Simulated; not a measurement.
C3H4O2, singlet: at the end structure of a reaction step.

in.yaml

```yaml
crystal:
  periodic: [false, false, false]
  atoms:
    - {symbol: H, position_ang: [0.124842, -2.431837, 0.331378]}
    - {symbol: O, position_ang: [-1.383229, -1.047659, 1.293157]}
    - {symbol: C, position_ang: [-0.515545, -0.695715, 0.536536]}
    - {symbol: C, position_ang: [-0.308689, 0.703459, 0.123152]}
    - {symbol: C, position_ang: [0.643933, 1.098769, -0.711178]}
    - {symbol: O, position_ang: [0.359312, -1.558698, -0.010650]}
    - {symbol: H, position_ang: [-1.012950, 1.398118, 0.565102]}
    - {symbol: H, position_ang: [1.340378, 0.391268, -1.144753]}
    - {symbol: H, position_ang: [0.751949, 2.142295, -0.982643]}
basis:
  gaussian: {orbitals: def2-SVP}
correlation: {method: ccsd_t}
```

Command:

```bash
dft run in.yaml --threads 4 --pin off --events-out ev --progress --plain --max-ram 9574MiB
```

The run's output:

```
Functional definition: HF
  name "HF"
  cite "Fock, Z. Phys. 61, 126 (1930) doi:10.1007/BF01340294"
  parent pbe
  exchange = exact_x
  correlation = 0
899 factors; integrals over basis functions are off by at most 1.2e-3 eV
mean field evaluation 1: about -7219.4778 eV, gradient 4.2e1 eV
mean field evaluation 2: about -7219.5999 eV, gradient 4.2e1 eV
mean field evaluation 4: about -7223.3134 eV, gradient 4.4e0 eV
mean field evaluation 8: about -7223.3825 eV, gradient 4.3e-1 eV
mean field evaluation 16: about -7223.1814 eV, gradient 4.4e0 eV
mean field -7223.38393770 eV, -265.4544635248 hartree, gradient 1.0e-5 eV, S^2 0.000000; 0 other end points of the search recorded, 0 dependent functions left out; unrestricted orbitals would lower it
5 core orbitals not correlated: weight in the atoms' cores, before any rotation towards them, 1.000 or more for the frozen orbitals, at most 0.000 for the correlated occupied ones
reference -7223.38393770 eV, -265.4544635248 hartree; 14, 14 occupied and 71, 71 virtual orbitals, 899 factors
second order -20.45714903 eV of doubles, -0.00000000 eV of singles
cycle   1  -20.57760550 eV  change   -1.2e-1 eV  update   1.2e-1
cycle   2  -21.13480930 eV  change   -5.6e-1 eV  update   3.7e-2
cycle   3  -21.30208604 eV  change   -1.7e-1 eV  update   2.1e-2
cycle   4  -21.29601795 eV  change    6.1e-3 eV  update   5.4e-3
cycle   5  -21.29396087 eV  change    2.1e-3 eV  update   2.5e-3
cycle   6  -21.29473291 eV  change   -7.7e-4 eV  update   7.5e-4
cycle   7  -21.29447495 eV  change    2.6e-4 eV  update   2.8e-4
cycle   8  -21.29437472 eV  change    1.0e-4 eV  update   9.3e-5
cycle   9  -21.29439086 eV  change   -1.6e-5 eV  update   2.8e-5
perturbative correction -0.71233758 eV, -0.0261779233 hartree
Total energy: -7245.39066614 eV, -266.2631958783 hartree
```

The lines “mean field evaluation” count trial sets of orbitals through the whole run, from several starts and some on an approximate energy, so they need not fall steadily or lie above the final value.

Hardware: 4 CPU threads of an Arm Neoverse V2, shared host. Wall time about 2.3 s.
